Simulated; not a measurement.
Cubic ReO3, treated with PBEsol-D3(BJ) (plane waves, PAW).

Settings: plane-wave cutoff 520 eV, 14×14×14 k mesh, Fermi–Dirac smearing 0.05 eV, no spin polarisation, scalar-relativistic PAW data made under PBE.

Equation-of-state points:

| V (Å³/atom) | E − E_lowest (meV/atom) | P (GPa) |
|---|---|---|
| 12.284 | 43.34 | 18.76 |
| 12.545 | 18.53 | 11.80 |
| 12.806 | 4.46 | 5.57 |
| 13.068 | 0.00 | 0.00 |
| 13.329 | 4.14 | -4.98 |
| 13.590 | 15.97 | -9.44 |
| 13.852 | 34.67 | -13.42 |

**Question.** Estimate the bulk modulus from the pressures at 12.806 and 13.329 Å³/atom, and compare it with a fit to all energies.

**Answer.** B = −V dP/dV. Between V = 12.806 and 13.329 Å³/atom, dP/dV = (-4.98 − (5.57))/(13.329 − 12.806) = -20.2 GPa per Å³/atom; at the midpoint 13.067 Å³/atom this gives B ≈ 264 GPa. The third-order Birch–Murnaghan fit gives V0 = 13.068 Å³/atom, B0 = 263 GPa, B′ = 4.6, which lies within 1 % of that estimate.

Measured, for comparison: equilibrium volume per atom 13.18 Å³/atom (12 K, zero-point motion not removed; as tabulated in Božin et al. (2012), arXiv:1206.7116). Computed (rounded) less measured: equilibrium volume per atom -0.8 %.

Spin–orbit coupling is not included.

The program is a quantum-chemistry and plane-wave code.
